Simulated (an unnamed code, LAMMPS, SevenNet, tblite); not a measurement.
**Zinc-blende ZnSe, bulk modulus**

Reference value: 62.4 GPa (measured, temperature not stated, not corrected to a static lattice, our sources range from 62.4 to 69.3; as tabulated in Toher et al. (2017), arXiv:1611.05714).

```csv
level (code),value (GPa),cell (Å³/atom)
"ionic model grunwald2012 (rigid ions, LAMMPS)",65.0,25.07
GFN1-xTB (tblite),44.8,25.26
SevenNet-l3i5,58.0,23.64
LDA (unnamed code),?,21.57
PBE (unnamed code),?,23.55
r²SCAN (unnamed code),65.3,22.73
B3LYP (VWN-RPA form) (unnamed code),55.8,24.16
PBE0 (unnamed code),?,23.09
Hartree–Fock (unnamed code),57.8,25.25
```

### Question
Fill in the missing entries.

### Answer

- LDA (unnamed code), value (GPa): 71.6
- PBE (unnamed code), value (GPa): 56.7
- PBE0 (unnamed code), value (GPa): 63.1

Differences against the reference: ionic model grunwald2012 +4.2 %, GFN1-xTB -28 %, SevenNet-l3i5 -7.1 %, LDA +14.7 %, PBE -9.1 %, r²SCAN +4.6 %, B3LYP (VWN-RPA form) -10.6 %, PBE0 +1.1 %, Hartree–Fock -7.4 %.

The reference's temperature isn't stated, so close values are not ranked against it. Off by more than 28 %, or 39 % on the side where a correction would as a rule narrow the miss (bounds picked here): GFN1-xTB (-28 %).

The measured value isn't corrected to a static lattice, so vibrations enter the comparison. A static lattice is as a rule stiffer than a warm one, by over a tenth in soft solids.  GFN1-xTB: the method was fitted mainly to molecules. GFN1-xTB: the run uses a supercell at the zone centre in place of a k mesh. Hartree–Fock, GFN1-xTB and the ionic model relax to larger zinc-blende cells than the other levels, so their bulk moduli belong to a more expanded lattice. Each level is taken at its own relaxed cell. Cutoffs and k meshes differ between the levels. The unnamed code's density-functional and Hartree–Fock values are scalar-relativistic unless marked +SOC, with PAW data made under PBE.

Empirical potentials (ionic model grunwald2012) are fitted to chosen data: where that held the value shown, agreement is built in, and what lay outside the fit can be far off. Machine-learned potentials (SevenNet-l3i5) are trained on DFT data: a solid inside that data is no test of them.

Differences are worked out from the printed values.
